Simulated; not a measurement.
# LiS (quartet): the correlation ladder, aug-cc-pVDZ, part 2 of 2

Gaussian basis; aug-cc-pVDZ, core rule «outside noble gas», up to 6 orbitals frozen.

## 7. CCSDT(Q) on ROHF

File in.yaml:

```yaml
crystal:
  periodic: [false, false, false]
  atoms:
    - {symbol: S, position_ang: [0.000000, 0.000000, 0.000000]}
    - {symbol: Li, position_ang: [0.000000, 0.000000, 2.269100]}
basis:
  gaussian: {orbitals: aug-cc-pVDZ}
magnetization: {spin_polarized: false, initial_magnetization: 3}
correlation: {method: ccsdt_q, electrons: outside_noble_gas}
```

On the command line:

```
$ dft run in.yaml --threads 1 --pin off --events-out ev --progress --plain --max-ram 2393MiB
```

Log:

```text
Functional definition: HF
  name "HF"
  cite "Fock, Z. Phys. 61, 126 (1930) doi:10.1007/BF01340294"
  parent pbe
  exchange = exact_x
  correlation = 0
813 factors; integrals over basis functions are off by at most 1.4e-7 eV
mean field evaluation 1: about -11017.8452 eV, gradient 6.6e0 eV
mean field evaluation 2: about -11017.8566 eV, gradient 6.6e0 eV
mean field evaluation 4: about -11018.3406 eV, gradient 5.2e-1 eV
mean field evaluation 8: about -11018.3474 eV, gradient 5.0e-3 eV
mean field evaluation 16: about -11018.3335 eV, gradient 1.5e-1 eV
mean field evaluation 32: about -11018.3426 eV, gradient 2.8e-1 eV
mean field evaluation 64: about -11017.7540 eV, gradient 9.2e-1 eV
mean field evaluation 96: about -11015.4036 eV, gradient 9.8e-2 eV
mean field evaluation 128: about -11016.1747 eV, gradient 3.2e-1 eV
mean field evaluation 160: about -11015.8955 eV, gradient 1.1e0 eV
mean field evaluation 192: about -11015.5115 eV, gradient 6.9e-1 eV
mean field evaluation 224: about -11014.9198 eV, gradient 5.6e-3 eV
mean field evaluation 256: about -11016.9002 eV, gradient 3.5e-2 eV
mean field -11018.34738660 eV, -404.9167979534 hartree, gradient 3.2e-6 eV, S^2 3.750000; 17 other end points of the search recorded, 0 dependent functions left out
mean field evaluation 288: about -11018.4769 eV, gradient 1.2e-2 eV
mean field evaluation 320: about -11017.8763 eV, gradient 3.9e-1 eV
determinant -11018.34738660 eV, -404.9167979534 hartree, with singles and doubles -11021.53811507 eV, -405.0340550620 hartree
determinant -11017.76244734 eV, -404.8953018320 hartree, with singles and doubles -11020.97286731 eV, -405.0132825899 hartree
determinant -11016.90019626 eV, -404.8636146893 hartree, with singles and doubles -11020.11889217 eV, -404.9818995824 hartree
determinant -11016.32858697 eV, -404.8426084354 hartree, with singles and doubles -11019.55377043 eV, -404.9611317415 hartree
determinant -11016.29003647 eV, -404.8411917307 hartree, with singles and doubles -11019.55360659 eV, -404.9611257204 hartree
determinant -11016.17611891 eV, -404.8370053375 hartree, with singles and doubles -11019.41199427 eV, -404.9559215637 hartree
determinant -11015.66636900 eV, -404.8182723738 hartree, with singles and doubles -11018.79073950 eV, -404.9330908721 hartree
determinant -11015.48225777 eV, -404.8115064110 hartree, with singles and doubles -11018.78834136 eV, -404.9330027420 hartree
determinant -11015.40124177 eV, -404.8085291277 hartree, with no singles and doubles
determinant -11014.91980896 eV, -404.7908367986 hartree, with singles and doubles -11018.08447089 eV, -404.9071359791 hartree
determinant -11018.34738660 eV, -404.9167979534 hartree, with singles and doubles -11021.54959115 eV, -405.0344768002 hartree
determinant -11017.76244734 eV, -404.8953018320 hartree, with singles and doubles -11020.98376500 eV, -405.0136830728 hartree
determinant -11016.90019626 eV, -404.8636146893 hartree, with singles and doubles -11020.12393239 eV, -404.9820848069 hartree
determinant -11016.32858697 eV, -404.8426084354 hartree, with singles and doubles -11019.56308720 eV, -404.9614741264 hartree
determinant -11016.29003647 eV, -404.8411917307 hartree, with singles and doubles -11019.57325584 eV, -404.9618478170 hartree
determinant -11016.17611891 eV, -404.8370053375 hartree, with singles and doubles -11019.42533670 eV, -404.9564118891 hartree
determinant -11015.66636900 eV, -404.8182723738 hartree, with singles and doubles -11018.80023461 eV, -404.9334398107 hartree
determinant -11015.48225777 eV, -404.8115064110 hartree, with singles and doubles -11018.80808813 eV, -404.9337284225 hartree
6 core orbitals not correlated: weight in the atoms' cores, before any rotation towards them, 1.000 or more for the frozen orbitals, at most 0.000 for the correlated occupied ones
reference -11018.34738660 eV, -404.9167979534 hartree; 5, 2 occupied and 39, 42 virtual orbitals, 813 factors
second order -2.58481530 eV of doubles, -0.08498318 eV of singles
cycle   1  -3.07933575 eV  change   -4.1e-1 eV  update   4.9e-2
cycle   2  -3.27082423 eV  change   -1.9e-1 eV  update   2.2e-2
cycle   3  -3.28349039 eV  change   -1.3e-2 eV  update   1.0e-2
cycle   4  -3.28440679 eV  change   -9.2e-4 eV  update   6.5e-3
cycle   5  -3.28234305 eV  change    2.1e-3 eV  update   3.6e-3
cycle   6  -3.28316797 eV  change   -8.2e-4 eV  update   2.4e-3
cycle   7  -3.28532602 eV  change   -2.2e-3 eV  update   1.7e-3
cycle   8  -3.28531145 eV  change    1.5e-5 eV  update   7.3e-4
cycle   9  -3.28516393 eV  change    1.5e-4 eV  update   2.9e-4
cycle  10  -3.28529159 eV  change   -1.3e-4 eV  update   1.1e-4
cycle  11  -3.28538968 eV  change   -9.8e-5 eV  update   6.3e-5
cycle  12  -3.28537923 eV  change    1.0e-5 eV  update   3.5e-5
cycle  13  -3.28534396 eV  change    3.5e-5 eV  update   2.0e-5
cycle  14  -3.28533762 eV  change    6.3e-6 eV  update   8.3e-6
cycle  15  -3.28533694 eV  change    6.8e-7 eV  update   4.3e-6
cycle  16  -3.28533719 eV  change   -2.6e-7 eV  update   1.9e-6
cycle  17  -3.28533672 eV  change    4.7e-7 eV  update   9.6e-7
cycle  18  -3.28533670 eV  change    2.3e-8 eV  update   5.0e-7
perturbative correction -0.00455810 eV, -0.0001675070 hartree
Total energy: -11021.63728140 eV, -405.0376993572 hartree
```

Wall time 91 s (1 thread of Intel Xeon at 2.50GHz, shared host); peak memory 0.34 GiB.

From the report: correlation -3.2899 eV; T1 0.022; largest double amplitude 0.04.

## 8. CCSDT(Q) on UHF

in.yaml, as its differences from that of step 7:

```diff
@@ -7,3 +7,3 @@
   gaussian: {orbitals: aug-cc-pVDZ}
-magnetization: {spin_polarized: false, initial_magnetization: 3}
+magnetization: {spin_polarized: true, initial_magnetization: 3}
 correlation: {method: ccsdt_q, electrons: outside_noble_gas}
```

Launched as before.

Log:

```text
Functional definition: HF
  name "HF"
  cite "Fock, Z. Phys. 61, 126 (1930) doi:10.1007/BF01340294"
  parent pbe
  exchange = exact_x
  correlation = 0
813 factors; integrals over basis functions are off by at most 1.4e-7 eV
mean field evaluation 1: about -11017.8848 eV, gradient 5.8e0 eV
mean field evaluation 2: about -11017.8958 eV, gradient 5.8e0 eV
mean field evaluation 4: about -11018.4524 eV, gradient 9.4e-1 eV
mean field evaluation 8: about -11018.4769 eV, gradient 1.2e-2 eV
mean field evaluation 16: about -11018.4603 eV, gradient 2.9e-1 eV
mean field evaluation 32: about -11018.3770 eV, gradient 3.2e0 eV
mean field evaluation 64: about -11017.8810 eV, gradient 9.4e-7 eV
mean field evaluation 96: about -11015.5329 eV, gradient 1.0e-1 eV
mean field evaluation 128: about -11016.4308 eV, gradient 3.0e-1 eV
mean field evaluation 160: about -11016.0652 eV, gradient 6.7e-1 eV
mean field evaluation 192: about -11014.7473 eV, gradient 4.1e-1 eV
mean field evaluation 224: about -11015.5972 eV, gradient 1.9e-1 eV
mean field evaluation 256: about -11017.8814 eV, gradient 7.9e-2 eV
mean field evaluation 288: about -11017.0326 eV, gradient 3.0e-4 eV
mean field -11018.47690275 eV, -404.9215575841 hartree, gradient 2.1e-6 eV, S^2 3.760108; 17 other end points of the search recorded, 0 dependent functions left out
determinant -11018.47690275 eV, -404.9215575841 hartree, with singles and doubles -11021.54235650 eV, -405.0342109318 hartree
determinant -11017.88101853 eV, -404.8996592431 hartree, with singles and doubles -11020.97621813 eV, -405.0134057302 hartree
determinant -11017.03259873 eV, -404.8684803904 hartree, with singles and doubles -11020.12062875 eV, -404.9819634006 hartree
determinant -11016.45122433 eV, -404.8471152753 hartree, with singles and doubles -11019.55815974 eV, -404.9612930457 hartree
determinant -11016.42184882 eV, -404.8460357452 hartree, with singles and doubles -11019.55814372 eV, -404.9612924568 hartree
determinant -11016.29267060 eV, -404.8412885331 hartree, with singles and doubles -11019.42013891 eV, -404.9562208736 hartree
determinant -11015.79858695 eV, -404.8231312941 hartree, with singles and doubles -11018.79492291 eV, -404.9332446094 hartree
determinant -11015.59649017 eV, -404.8157043742 hartree, with singles and doubles -11018.79192938 eV, -404.9331345992 hartree
determinant -11015.53198917 eV, -404.8133340062 hartree, with no singles and doubles
determinant -11015.03724826 eV, -404.7951526131 hartree, with singles and doubles -11018.08755664 eV, -404.9072493784 hartree
determinant -11018.47690275 eV, -404.9215575841 hartree, with singles and doubles -11021.55361441 eV, -405.0346246521 hartree
determinant -11017.88101853 eV, -404.8996592431 hartree, with singles and doubles -11020.98762280 eV, -405.0138248443 hartree
determinant -11017.03259873 eV, -404.8684803904 hartree, with singles and doubles -11020.12770760 eV, -404.9822235436 hartree
determinant -11016.45122433 eV, -404.8471152753 hartree, with singles and doubles -11019.56727363 eV, -404.9616279748 hartree
determinant -11016.42184882 eV, -404.8460357452 hartree, with singles and doubles -11019.57762826 eV, -404.9620085004 hartree
determinant -11016.29267060 eV, -404.8412885331 hartree, with singles and doubles -11019.43157616 eV, -404.9566411849 hartree
determinant -11015.79858695 eV, -404.8231312941 hartree, with singles and doubles -11018.80384604 eV, -404.9335725286 hartree
determinant -11015.59649017 eV, -404.8157043742 hartree, with singles and doubles -11018.81191282 eV, -404.9338689772 hartree
6 core orbitals not correlated: weight in the atoms' cores, before any rotation towards them, 1.000 or more for the frozen orbitals, at most 0.000 for the correlated occupied ones
reference -11018.47690275 eV, -404.9215575841 hartree; 5, 2 occupied and 39, 42 virtual orbitals, 813 factors
second order -2.51150355 eV of doubles, -0.00000000 eV of singles
cycle   1  -2.93148034 eV  change   -4.2e-1 eV  update   5.2e-2
cycle   2  -3.13963483 eV  change   -2.1e-1 eV  update   2.4e-2
cycle   3  -3.15369013 eV  change   -1.4e-2 eV  update   1.0e-2
cycle   4  -3.15498086 eV  change   -1.3e-3 eV  update   6.4e-3
cycle   5  -3.15354248 eV  change    1.4e-3 eV  update   3.7e-3
cycle   6  -3.15431094 eV  change   -7.7e-4 eV  update   2.4e-3
cycle   7  -3.15617197 eV  change   -1.9e-3 eV  update   1.7e-3
cycle   8  -3.15628374 eV  change   -1.1e-4 eV  update   7.5e-4
cycle   9  -3.15622661 eV  change    5.7e-5 eV  update   3.1e-4
cycle  10  -3.15634678 eV  change   -1.2e-4 eV  update   1.2e-4
cycle  11  -3.15644854 eV  change   -1.0e-4 eV  update   6.7e-5
cycle  12  -3.15643720 eV  change    1.1e-5 eV  update   3.7e-5
cycle  13  -3.15640561 eV  change    3.2e-5 eV  update   2.1e-5
cycle  14  -3.15639563 eV  change    1.0e-5 eV  update   9.0e-6
cycle  15  -3.15639299 eV  change    2.6e-6 eV  update   4.6e-6
cycle  16  -3.15639265 eV  change    3.4e-7 eV  update   2.0e-6
cycle  17  -3.15639215 eV  change    5.0e-7 eV  update   1.1e-6
cycle  18  -3.15639233 eV  change   -1.8e-7 eV  update   5.8e-7
perturbative correction -0.00435714 eV, -0.0001601220 hartree
Total energy: -11021.63765222 eV, -405.0377129847 hartree
```

Wall time 78 s (1 thread of Intel Xeon at 2.50GHz, shared host); peak memory 0.3 GiB.

From the report: ⟨S²⟩ of the determinant 3.760 (pure quartet: 3.75); correlation -3.1607 eV; T1 0.019; largest double amplitude 0.04.

## 9. The ladder

The yardstick is UCCSDT(Q), where the cluster series has nearly closed. Rows without a time come out of other runs: HF, MP2 and CCSD of CCSD(T), CCSDT of CCSDT(Q).

Differences are taken before rounding.

| method | energy from the lowest RHF (meV) | from UCCSDT(Q) (meV) | time |
| --- | --- | --- | --- |
| RHF | 0.0 | +3290.3 |  |
| UHF | -129.5 | +3160.8 |  |
| RMP2 | -2669.8 | +620.5 |  |
| UMP2 | -2641.0 | +649.3 |  |
| CISD | -3113.0 | +177.3 | 17 s |
| RCCSD | -3202.6 | +87.7 |  |
| UCCSD | -3206.5 | +83.8 |  |
| RCCSD(T) | -3269.4 | +20.8 | 34 s |
| UCCSD(T) | -3270.3 | +19.9 | 31 s |
| BCCD(T) | -3269.7 | +20.5 | 37 s |
| RCCSDT | -3285.3 | +4.9 |  |
| UCCSDT | -3285.9 | +4.4 |  |
| RCCSDT(Q) | -3289.9 | +0.4 | 91 s |
| UCCSDT(Q) | -3290.3 | 0 | 78 s |

Among the levels timed on like hardware and quicker than the yardstick, those that no quicker one beats, quickest first: CISD (17 s, +177.3 meV); UCCSD(T) (31 s, +19.9 meV).

## 10. Outcome

The summary covers parts 1 to 2.

```
                         quantity                                                   value
   UCCSDT(Q) below the RHF energy                                              -3.2903 eV
              RMP2 from UCCSDT(Q)                                              +620.5 meV
              UMP2 from UCCSDT(Q)                                              +649.3 meV
             RCCSD from UCCSDT(Q)                                               +87.7 meV
          RCCSD(T) from UCCSDT(Q)                                               +20.8 meV
          UCCSD(T) from UCCSDT(Q)                                               +19.9 meV
         RCCSDT(Q) from UCCSDT(Q)                                                +0.4 meV
levels within 1 kcal/mol (43 meV)  RCCSD(T), UCCSD(T), BCCD(T), RCCSDT, UCCSDT, RCCSDT(Q)
                    T1 diagnostic                                                   0.021
```

What this shows: RCCSD(T) lands +20.8 meV from the yardstick (0.6 % of the correlation energy). These misses are within one basis, not against nature; the frozen cores of restricted and unrestricted runs differ, which can shift their rows.

For cost: UCCSD(T) gets within 19.9 meV in 31 s, where UCCSDT(Q) took 78 s; the quickest level in the cost chart, CISD, takes 17 s and misses by 177.3 meV.
